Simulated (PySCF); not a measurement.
# SiH⁺: the SCF solver's settings, part 4 of 4

PySCF 2.14.0; each run moves one setting of the base script, with the edits that it forces. The steps go on from the part before.

### 6 Point-group symmetry on

Edit 4 changes point-group symmetry: off → on.

Input file input.py:

```python
from pyscf import gto, dft
from pyscf.geomopt.geometric_solver import optimize

mol = gto.M(
    atom='Si 0 0 0; H 0 0 1.612',
    basis='x2c-svpall',
    charge=1,
    spin=0,
    symmetry=True,
    verbose=4,
)
mf = dft.UKS(mol, xc='b3lyp5')
mf = mf.sfx2c1e()
mf.kernel()
g = mf.nuc_grad_method()
g.grid_response = True
mol_eq = optimize(g.as_scanner(), maxsteps=30)
print('optimised geometry (angstrom)')
print(mol_eq.tostring('raw'))
print('orbital energies (hartree):', [e[max(0, n-3):n+3].round(4) for e, n in zip(mf.mo_energy, mol.nelec)])
```

Command:

```sh
$ OMP_NUM_THREADS=1 python input.py
```

The log of the run:

```text
[lines on the frontier levels of each cycle are left out]
[... 7 set-up lines left out, the same as in an earlier log ...]
[INPUT] symmetry True subgroup None
[... 6 set-up lines left out, the same as in an earlier log ...]
point group symmetry = Coov
symmetry origin: [0.         0.         0.20308257]
symmetry axis x: [1. 0. 0.]
symmetry axis y: [0. 1. 0.]
symmetry axis z: [0. 0. 1.]
num. orbitals of irrep A1 = 11
num. orbitals of irrep E1x = 5
num. orbitals of irrep E1y = 5
num. orbitals of irrep E2x = 1
num. orbitals of irrep E2y = 1
[... 6 set-up lines left out, the same as in an earlier log ...]
******** <class 'pyscf.x2c.sfx2c1e.sfX2C1eSymAdaptedUKS'> ********
method = sfX2C1eSymAdaptedUKS
[... 28 set-up lines left out, the same as in an earlier log ...]
symmetrized grids: True
[... 6 set-up lines left out, the same as in an earlier log ...]
Freeze 0 electrons in irreps []
    14 free electrons in irreps A1 E1x E1y E2x E2y
[... 2 set-up lines left out, the same as in an earlier log ...]
init E= -290.297687889177
cycle= 1 E= -290.13579547958  delta_E= 0.162  |g|= 0.164  |ddm|= 0.815
cycle= 2 E= -290.157360595917  delta_E= -0.0216  |g|= 0.0844  |ddm|= 0.746
cycle= 3 E= -290.164228444649  delta_E= -0.00687  |g|= 0.00918  |ddm|= 0.202
cycle= 4 E= -290.164323638328  delta_E= -9.52e-05  |g|= 0.00129  |ddm|= 0.0217
cycle= 5 E= -290.164325689327  delta_E= -2.05e-06  |g|= 6.57e-05  |ddm|= 0.00247
cycle= 6 E= -290.164325695102  delta_E= -5.77e-09  |g|= 6.36e-06  |ddm|= 0.000253
cycle= 7 E= -290.164325695199  delta_E= -9.77e-11  |g|= 2.45e-06  |ddm|= 1.89e-05
Extra cycle  E= -290.164325695217  delta_E= -1.72e-11  |g|= 1.25e-06  |ddm|= 7.48e-06
converged SCF energy = -290.164325695217  <S^2> = 5.8068217e-11  2S+1 = 1
Create scanner for <class 'pyscf.grad.uks.Gradients'>
Create scanner for <class 'pyscf.x2c.sfx2c1e.sfX2C1eSymAdaptedUKS'>
input.py

Current date and time:

#|     Arguments passed to driver run_optimizer():      |#
logIni                    <dir>
maxiter                   30
----------------------------------------------------------
Custom engine selected.
Bonds will be generated from interatomic distances less than 1.20 times sum of covalent radii
6 internal coordinates being used (instead of 6 Cartesians)
Internal coordinate system (atoms numbered from 1):
Distance 1-2
Translation-X 1-2
Translation-Y 1-2
Translation-Z 1-2
Rotation-A 1-2
Rotation-B 1-2
Rotation-C 1-2
> ===== Optimization Info: ====
> Job type: Energy minimization
> Maximum number of optimization cycles: 30
> Initial / maximum trust radius (Angstrom): 0.100 / 0.300
> Convergence Criteria:
> Will converge when all 5 criteria are reached:
>  |Delta-E| < 1.00e-06
>  RMS-Grad  < 3.00e-04
>  Max-Grad  < 4.50e-04
>  RMS-Disp  < 1.20e-03
>  Max-Disp  < 1.80e-03
> === End Optimization Info ===

Geometry optimization cycle 1
Cartesian coordinates (Angstrom)
 Atom        New coordinates             dX        dY        dZ
  Si   0.000000   0.000000   0.000000    0.000000  0.000000  0.000000
   H   0.000000   0.000000   1.612000    0.000000  0.000000  0.000000

WARN: Mole.unit (angstrom) is changed to Bohr

New geometry
   1 Si     0.000000000000   0.000000000000   0.000000000000 AA    0.000000000000   0.000000000000   0.000000000000 Bohr
   2 H      0.000000000000   0.000000000000   1.612000000000 AA    0.000000000000   0.000000000000   3.046238512799 Bohr

******** <class 'pyscf.scf.hf.sfX2C1eSymAdaptedUKS_Scanner'> ********
method = sfX2C1eSymAdaptedUKS_Scanner
initial guess = minao
damping factor = 0
level_shift factor = 0
DIIS = <class 'pyscf.scf.diis.CDIIS'>
diis_start_cycle = 1
diis_space = 8
diis_damp = 0
SCF conv_tol = 1e-09
SCF conv_tol_grad = None
SCF max_cycles = 50
direct_scf = True
direct_scf_tol = 1e-13
number electrons alpha = 7  beta = 7
XC library pyscf.dft.libxc version 7.0.0
    S. Lehtola, C. Steigemann, M. J.T. Oliveira, and M. A.L. Marques.,  SoftwareX 7, 1–5 (2018)
XC functionals = b3lyp5
    P. A. M. Dirac.,  Math. Proc. Cambridge Philos. Soc. 26, 376 (1930)
    F. Bloch.,  Z. Phys. 57, 545 (1929)
    A. D. Becke.,  Phys. Rev. A 38, 3098 (1988)
    C. Lee, W. Yang, and R. G. Parr.,  Phys. Rev. B 37, 785 (1988)
    B. Miehlich, A. Savin, H. Stoll, and H. Preuss.,  Chem. Phys. Lett. 157, 200 (1989)
    S. H. Vosko, L. Wilk, and M. Nusair.,  Can. J. Phys. 58, 1200 (1980)
radial grids:
    Treutler-Ahlrichs [JCP 102, 346 (1995); DOI:10.1063/1.469408] (M4) radial grids

becke partition: Becke, JCP 88, 2547 (1988); DOI:10.1063/1.454033
pruning grids: <function nwchem_prune>
grids dens level: 3
symmetrized grids: True
atomic radii adjust function: <function treutler_atomic_radii_adjust>
small_rho_cutoff = 0

******** <class 'pyscf.x2c.sfx2c1e.SpinFreeX2CHelper'> ********
approx = 1e
xuncontract = 1
Freeze 0 electrons in irreps []
    14 free electrons in irreps A1 E1x E1y E2x E2y
Set gradient conv threshold to 3.16228e-05
tot grids = 28992
init E= -290.164325695217
cycle= 1 E= -290.164325695221  delta_E= -4.38e-12  |g|= 6.35e-07  |ddm|= 3.82e-06
Extra cycle  E= -290.164325695222  delta_E= -1.08e-12  |g|= 3.25e-07  |ddm|= 1.96e-06
converged SCF energy = -290.164325695222  <S^2> = 3.952394e-12  2S+1 = 1

******** <class 'pyscf.grad.rhf.Gradients_Scanner'> for <class 'pyscf.scf.hf.sfX2C1eSymAdaptedUKS_Scanner'> ********
unit = Eh/Bohr
grid_response = True
--------------- sfX2C1eSymAdaptedUKS_Scanner gradients ---------------
         x                y                z
0 Si     0.0000000000     0.0000000000    -0.0222695016
1 H     0.0000000000     0.0000000000     0.0222695016
----------------------------------------------
cycle 1: E = -290.164325695  dE = -290.164  norm(grad) = 0.0314938
Step    0 : Gradient = 2.227e-02/2.227e-02 (rms/max) Energy = -290.1643256952
Hessian Eigenvalues: 5.00000e-02 5.00000e-02 5.00000e-02 ... 5.00000e-02 5.00000e-02 1.27617e-01

Geometry optimization cycle 2
Cartesian coordinates (Angstrom)
 Atom        New coordinates             dX        dY        dZ
  Si   0.000000   0.000000   0.046172    0.000000  0.000000  0.046172
   H   0.000000   0.000000   1.565828    0.000000  0.000000 -0.046172
New geometry
   1 Si     0.000000000000   0.000000000000   0.046171511764 AA    0.000000000000   0.000000000000   0.087251511990 Bohr
   2 H      0.000000000000   0.000000000000   1.565828488236 AA    0.000000000000   0.000000000000   2.958987000808 Bohr

******** <class 'pyscf.scf.hf.sfX2C1eSymAdaptedUKS_Scanner'> ********
method = sfX2C1eSymAdaptedUKS_Scanner
initial guess = minao
damping factor = 0
level_shift factor = 0
DIIS = <class 'pyscf.scf.diis.CDIIS'>
diis_start_cycle = 1
diis_space = 8
diis_damp = 0
SCF conv_tol = 1e-09
SCF conv_tol_grad = None
SCF max_cycles = 50
direct_scf = True
direct_scf_tol = 1e-13
number electrons alpha = 7  beta = 7
XC library pyscf.dft.libxc version 7.0.0
    S. Lehtola, C. Steigemann, M. J.T. Oliveira, and M. A.L. Marques.,  SoftwareX 7, 1–5 (2018)
XC functionals = b3lyp5
    P. A. M. Dirac.,  Math. Proc. Cambridge Philos. Soc. 26, 376 (1930)
    F. Bloch.,  Z. Phys. 57, 545 (1929)
    A. D. Becke.,  Phys. Rev. A 38, 3098 (1988)
    C. Lee, W. Yang, and R. G. Parr.,  Phys. Rev. B 37, 785 (1988)
    B. Miehlich, A. Savin, H. Stoll, and H. Preuss.,  Chem. Phys. Lett. 157, 200 (1989)
    S. H. Vosko, L. Wilk, and M. Nusair.,  Can. J. Phys. 58, 1200 (1980)
radial grids:
    Treutler-Ahlrichs [JCP 102, 346 (1995); DOI:10.1063/1.469408] (M4) radial grids

becke partition: Becke, JCP 88, 2547 (1988); DOI:10.1063/1.454033
pruning grids: <function nwchem_prune>
grids dens level: 3
symmetrized grids: True
atomic radii adjust function: <function treutler_atomic_radii_adjust>
small_rho_cutoff = 0

******** <class 'pyscf.x2c.sfx2c1e.SpinFreeX2CHelper'> ********
approx = 1e
xuncontract = 1
Freeze 0 electrons in irreps []
    14 free electrons in irreps A1 E1x E1y E2x E2y
Set gradient conv threshold to 3.16228e-05
tot grids = 28992
init E= -290.195239692197
cycle= 1 E= -290.166033988335  delta_E= 0.0292  |g|= 0.0131  |ddm|= 0.0583
cycle= 2 E= -290.166188547811  delta_E= -0.000155  |g|= 0.00683  |ddm|= 0.0431
cycle= 3 E= -290.166241642334  delta_E= -5.31e-05  |g|= 0.000524  |ddm|= 0.015
cycle= 4 E= -290.16624187428  delta_E= -2.32e-07  |g|= 4.38e-05  |ddm|= 0.00152
cycle= 5 E= -290.166241875507  delta_E= -1.23e-09  |g|= 4.09e-06  |ddm|= 6.99e-05
cycle= 6 E= -290.166241875526  delta_E= -1.93e-11  |g|= 1.52e-07  |ddm|= 9.48e-06
Extra cycle  E= -290.166241875525  delta_E= 3.41e-13  |g|= 5.58e-08  |ddm|= 4.73e-07
converged SCF energy = -290.166241875525  <S^2> = -3.5527137e-15  2S+1 = 1

******** <class 'pyscf.grad.rhf.Gradients_Scanner'> for <class 'pyscf.scf.hf.sfX2C1eSymAdaptedUKS_Scanner'> ********
unit = Eh/Bohr
grid_response = True
--------------- sfX2C1eSymAdaptedUKS_Scanner gradients ---------------
         x                y                z
0 Si     0.0000000000     0.0000000000     0.0019613278
1 H     0.0000000000     0.0000000000    -0.0019613278
----------------------------------------------
cycle 2: E = -290.166241876  dE = -0.00191618  norm(grad) = 0.00277374
Step    1 : Displace = 4.617e-02/4.617e-02 (rms/max) Trust = 1.000e-01 (=) Grad = 1.961e-03/1.961e-03 (rms/max) E (change) = -290.1662418755 (-1.916e-03) Quality = 0.986
Hessian Eigenvalues: 5.00000e-02 5.00000e-02 5.00000e-02 ... 5.00000e-02 5.00000e-02 1.38856e-01

Geometry optimization cycle 3
Cartesian coordinates (Angstrom)
 Atom        New coordinates             dX        dY        dZ
  Si   0.000000   0.000000   0.042434    0.000000  0.000000 -0.003737
   H   0.000000   0.000000   1.569566    0.000000  0.000000  0.003737
New geometry
   1 Si     0.000000000000   0.000000000000   0.042434228592 AA    0.000000000000   0.000000000000   0.080189070346 Bohr
   2 H      0.000000000000   0.000000000000   1.569565771408 AA    0.000000000000   0.000000000000   2.966049442453 Bohr

******** <class 'pyscf.scf.hf.sfX2C1eSymAdaptedUKS_Scanner'> ********
method = sfX2C1eSymAdaptedUKS_Scanner
initial guess = minao
damping factor = 0
level_shift factor = 0
DIIS = <class 'pyscf.scf.diis.CDIIS'>
diis_start_cycle = 1
diis_space = 8
diis_damp = 0
SCF conv_tol = 1e-09
SCF conv_tol_grad = None
SCF max_cycles = 50
direct_scf = True
direct_scf_tol = 1e-13
number electrons alpha = 7  beta = 7
XC library pyscf.dft.libxc version 7.0.0
    S. Lehtola, C. Steigemann, M. J.T. Oliveira, and M. A.L. Marques.,  SoftwareX 7, 1–5 (2018)
XC functionals = b3lyp5
    P. A. M. Dirac.,  Math. Proc. Cambridge Philos. Soc. 26, 376 (1930)
    F. Bloch.,  Z. Phys. 57, 545 (1929)
    A. D. Becke.,  Phys. Rev. A 38, 3098 (1988)
    C. Lee, W. Yang, and R. G. Parr.,  Phys. Rev. B 37, 785 (1988)
    B. Miehlich, A. Savin, H. Stoll, and H. Preuss.,  Chem. Phys. Lett. 157, 200 (1989)
    S. H. Vosko, L. Wilk, and M. Nusair.,  Can. J. Phys. 58, 1200 (1980)
radial grids:
    Treutler-Ahlrichs [JCP 102, 346 (1995); DOI:10.1063/1.469408] (M4) radial grids

becke partition: Becke, JCP 88, 2547 (1988); DOI:10.1063/1.454033
pruning grids: <function nwchem_prune>
grids dens level: 3
symmetrized grids: True
atomic radii adjust function: <function treutler_atomic_radii_adjust>
small_rho_cutoff = 0

******** <class 'pyscf.x2c.sfx2c1e.SpinFreeX2CHelper'> ********
approx = 1e
xuncontract = 1
Freeze 0 electrons in irreps []
    14 free electrons in irreps A1 E1x E1y E2x E2y
Set gradient conv threshold to 3.16228e-05
tot grids = 28992
init E= -290.163962136253
cycle= 1 E= -290.166251535126  delta_E= -0.00229  |g|= 0.00106  |ddm|= 0.00494
cycle= 2 E= -290.166252537872  delta_E= -1e-06  |g|= 0.000557  |ddm|= 0.00348
cycle= 3 E= -290.166252891812  delta_E= -3.54e-07  |g|= 4.28e-05  |ddm|= 0.00122
cycle= 4 E= -290.166252893389  delta_E= -1.58e-09  |g|= 3.25e-06  |ddm|= 0.000123
cycle= 5 E= -290.166252893395  delta_E= -6.42e-12  |g|= 3.32e-07  |ddm|= 5.16e-06
Extra cycle  E= -290.166252893395  delta_E=    0  |g|= 1.7e-07  |ddm|= 1.02e-06
converged SCF energy = -290.166252893395  <S^2> = -7.1054274e-15  2S+1 = 1

******** <class 'pyscf.grad.rhf.Gradients_Scanner'> for <class 'pyscf.scf.hf.sfX2C1eSymAdaptedUKS_Scanner'> ********
unit = Eh/Bohr
grid_response = True
--------------- sfX2C1eSymAdaptedUKS_Scanner gradients ---------------
         x                y                z
0 Si     0.0000000000     0.0000000000    -0.0003884466
1 H     0.0000000000     0.0000000000     0.0003884466
----------------------------------------------
cycle 3: E = -290.166252893  dE = -1.10179e-05  norm(grad) = 0.000549346
Step    2 : Displace = 3.737e-03/3.737e-03 (rms/max) Trust = 1.414e-01 (+) Grad = 3.884e-04/3.884e-04 (rms/max) E (change) = -290.1662528934 (-1.102e-05) Quality = 0.795
Hessian Eigenvalues: 5.00000e-02 5.00000e-02 5.00000e-02 ... 5.00000e-02 5.00000e-02 1.66357e-01

Geometry optimization cycle 4
Cartesian coordinates (Angstrom)
 Atom        New coordinates             dX        dY        dZ
  Si   0.000000   0.000000   0.043052    0.000000  0.000000  0.000618
   H   0.000000   0.000000   1.568948    0.000000  0.000000 -0.000618
New geometry
   1 Si     0.000000000000   0.000000000000   0.043052047395 AA    0.000000000000   0.000000000000   0.081356578679 Bohr
   2 H      0.000000000000   0.000000000000   1.568947952605 AA    0.000000000000   0.000000000000   2.964881934120 Bohr

******** <class 'pyscf.scf.hf.sfX2C1eSymAdaptedUKS_Scanner'> ********
method = sfX2C1eSymAdaptedUKS_Scanner
initial guess = minao
damping factor = 0
level_shift factor = 0
DIIS = <class 'pyscf.scf.diis.CDIIS'>
diis_start_cycle = 1
diis_space = 8
diis_damp = 0
SCF conv_tol = 1e-09
SCF conv_tol_grad = None
SCF max_cycles = 50
direct_scf = True
direct_scf_tol = 1e-13
number electrons alpha = 7  beta = 7
XC library pyscf.dft.libxc version 7.0.0
    S. Lehtola, C. Steigemann, M. J.T. Oliveira, and M. A.L. Marques.,  SoftwareX 7, 1–5 (2018)
XC functionals = b3lyp5
    P. A. M. Dirac.,  Math. Proc. Cambridge Philos. Soc. 26, 376 (1930)
    F. Bloch.,  Z. Phys. 57, 545 (1929)
    A. D. Becke.,  Phys. Rev. A 38, 3098 (1988)
    C. Lee, W. Yang, and R. G. Parr.,  Phys. Rev. B 37, 785 (1988)
    B. Miehlich, A. Savin, H. Stoll, and H. Preuss.,  Chem. Phys. Lett. 157, 200 (1989)
    S. H. Vosko, L. Wilk, and M. Nusair.,  Can. J. Phys. 58, 1200 (1980)
radial grids:
    Treutler-Ahlrichs [JCP 102, 346 (1995); DOI:10.1063/1.469408] (M4) radial grids

becke partition: Becke, JCP 88, 2547 (1988); DOI:10.1063/1.454033
pruning grids: <function nwchem_prune>
grids dens level: 3
symmetrized grids: True
atomic radii adjust function: <function treutler_atomic_radii_adjust>
small_rho_cutoff = 0

******** <class 'pyscf.x2c.sfx2c1e.SpinFreeX2CHelper'> ********
approx = 1e
xuncontract = 1
Freeze 0 electrons in irreps []
    14 free electrons in irreps A1 E1x E1y E2x E2y
Set gradient conv threshold to 3.16228e-05
tot grids = 28992
init E= -290.166632983014
cycle= 1 E= -290.166253316386  delta_E= 0.00038  |g|= 0.000175  |ddm|= 0.000814
cycle= 2 E= -290.166253343855  delta_E= -2.75e-08  |g|= 9.2e-05  |ddm|= 0.000576
cycle= 3 E= -290.166253353518  delta_E= -9.66e-09  |g|= 7.06e-06  |ddm|= 0.000201
cycle= 4 E= -290.166253353561  delta_E= -4.26e-11  |g|= 5.41e-07  |ddm|= 2.04e-05
Extra cycle  E= -290.166253353561  delta_E= -1.71e-13  |g|= 1.99e-07  |ddm|= 1.15e-06
converged SCF energy = -290.166253353561  <S^2> = 1.7763568e-15  2S+1 = 1

******** <class 'pyscf.grad.rhf.Gradients_Scanner'> for <class 'pyscf.scf.hf.sfX2C1eSymAdaptedUKS_Scanner'> ********
unit = Eh/Bohr
grid_response = True
--------------- sfX2C1eSymAdaptedUKS_Scanner gradients ---------------
         x                y                z
0 Si     0.0000000000     0.0000000000    -0.0000053303
1 H     0.0000000000     0.0000000000     0.0000053303
----------------------------------------------
cycle 4: E = -290.166253354  dE = -4.60166e-07  norm(grad) = 7.53817e-06
Step    3 : Displace = 6.178e-04/6.178e-04 (rms/max) Trust = 2.000e-01 (+) Grad = 5.330e-06/5.330e-06 (rms/max) E (change) = -290.1662533536 (-4.602e-07) Quality = 1.015
Hessian Eigenvalues: 5.00000e-02 5.00000e-02 5.00000e-02 ... 5.00000e-02 5.00000e-02 1.66357e-01
Converged! =D

    #| If this code has benefited your research, please support us by citing: |#
    #| Wang, L.-P.; Song, C.C. (2016) "Geometry optimization made simple with |#
    #| translation and rotation coordinates", J. Chem, Phys. 144, 214108.     |#
    #|                                     |#
optimised geometry (angstrom)
Si          0.00000000        0.00000000        0.04305205
H           0.00000000        0.00000000        1.56894795
orbital energies (hartree): [array([-4.0104, -0.7648, -0.5518, -0.3938, -0.3938, -0.2063]), array([-4.0104, -0.7648, -0.5518, -0.3938, -0.3938, -0.2063])]
```

Run time: 4.3 s. Hardware: 1 thread of Arm Neoverse V1, shared host.

This run: at the starting geometry E(SCF) = -290.164326 Eh (no change), 7 cycles, optimised bond 1.526 Å in 4 steps; the optimisation lowers the energy by 0.052 eV.

The steps of the relaxation:

| step | energy from step 1 (hartree) |
| --- | --- |
| 1 | 0.000000 |
| 2 | -0.001916 |
| 3 | -0.001927 |
| 4 | -0.001928 |

The bond:

| bond | before (Å) | after (Å) | change (Å) |
| --- | --- | --- | --- |
| Si1–H2 | 1.612 | 1.526 | -0.086 |

### 7 All runs together

What follows sums up all 4 parts.

| run | E(SCF) (hartree) | from base (eV) | cycles | gap (eV) | after the SCF |
| --- | --- | --- | --- | --- | --- |
| base | -290.164326 | 0 | 7 | 4.30 | bond 1.526 Å, -0.052 eV |
| second-order solver on | -290.164326 | 0.0000 | 3 macro | 4.30 | bond 1.526 Å, -0.052 eV |
| DIIS space 20 | -290.164326 | 0.0000 | 7 | 4.30 | bond 1.526 Å, -0.052 eV |
| damping 0.5 | -290.164326 | 0.0000 | 10 | 4.30 | bond 1.526 Å, -0.052 eV |
| point-group symmetry on | -290.164326 | 0.0000 | 7 | 4.30 | bond 1.526 Å, -0.052 eV |

SCF columns refer to the geometry typed in the script.

Wall time on 1 thread of Arm Neoverse V1, shared host, start-up included: base 4.5 s; second-order solver on 5.8 s; DIIS space 20 4.8 s; damping 0.5 5.2 s; point-group symmetry on 4.3 s.

Distance from each run's final energy (log10 hartree) by cycle:

| run | cycle 1 | cycle 2 | cycle 3 | cycle 5 | cycle 8 | cycle 12 |
| --- | --- | --- | --- | --- | --- | --- |
| base | -1.5 | -2.2 | -4.0 | -8.2 | done | done |
| second-order solver on | -6.1 | < -11 | < -11 | done | done | done |
| DIIS space 20 | -1.5 | -2.2 | -4.0 | -8.2 | done | done |
| damping 0.5 | -1.5 | -2.6 | -3.5 | -5.0 | -8.3 | done |
| point-group symmetry on | -1.5 | -2.2 | -4.0 | -8.2 | done | done |

**Reading.** The SCF energy stays the same, to the digits that matter, with second-order solver on or DIIS space 20 or damping 0.5 or point-group symmetry on. The base needs 7 cycles and the run with damping 0.5 needs 10. The cycles with DIIS space 20 repeat those of the base digit for digit, so the setting never acted.
